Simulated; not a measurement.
# Computed properties of MgB$_{2}$

MgB2:
```yaml
crystal:
  lattice:
    - [3.07159, 0.00000, 0.00000]
    - [-1.53580, 2.66008, 0.00000]
    - [0.00000, 0.00000, 3.53629]
  atoms:
    - { symbol: Mg, position: [0.00000, 0.00000, 0.00000] }
    - { symbol: B, position: [0.33333, 0.66667, 0.50000] }
    - { symbol: B, position: [0.66667, 0.33333, 0.50000] }
```

Space group P6/mmm (No. 191); conventional cell a = 3.0716 Å, b = 3.0716 Å, c = 3.5363 Å, α = 90.00°, β = 90.00°, γ = 120.00°.

Method: PBE (plane waves, PAW). The cell and atoms are relaxed at this level. Other levels are named where they apply.

Cell and energy:

Volume per atom: 9.63 Å³
Density: 2.64 g/cm³
Formation energy from the elements (no fitted shifts): -131 meV/atom

Electronic structure:

Electronic character: metallic (no gap)
Density of states at the Fermi level: 0.23 states/eV per atom (mean over ±0.08 eV)

Mechanics:

Bulk modulus (Birch–Murnaghan fit): 143 GPa
Pressure derivative B′: 3.5

Measured values beside these (the calculation is for a static lattice, so differences also hold thermal and zero-point effects unless the basis says static lattice):

| quantity | measured | PBE | basis and source |
|---|---|---|---|
| a (Å) | 3.083 | 3.072 | room temperature; 300 K; as given in I. Loa, K. Kunc, K. Syassen et al., Physical review. B, Condensed matter (2002), arXiv:cond-mat/0206051 |
| c (Å) | 3.521 | 3.536 | room temperature; 300 K; as given in I. Loa, K. Kunc, K. Syassen et al., Physical review. B, Condensed matter (2002), arXiv:cond-mat/0206051 |
| ΔH_f (eV/atom) | -0.32 | -0.13 | room temperature; 298 K; as given in Amanda Wang, Ryan Kingsbury, Matthew McDermott et al., Scientific Reports (2021), doi:10.1038/s41598-021-94550-5 |

The PBE relaxation kept the symmetry of its start. The references are the lowest solids computed at this level, not always the standard phases.

Potentials: the later of the program's two PAW sets.
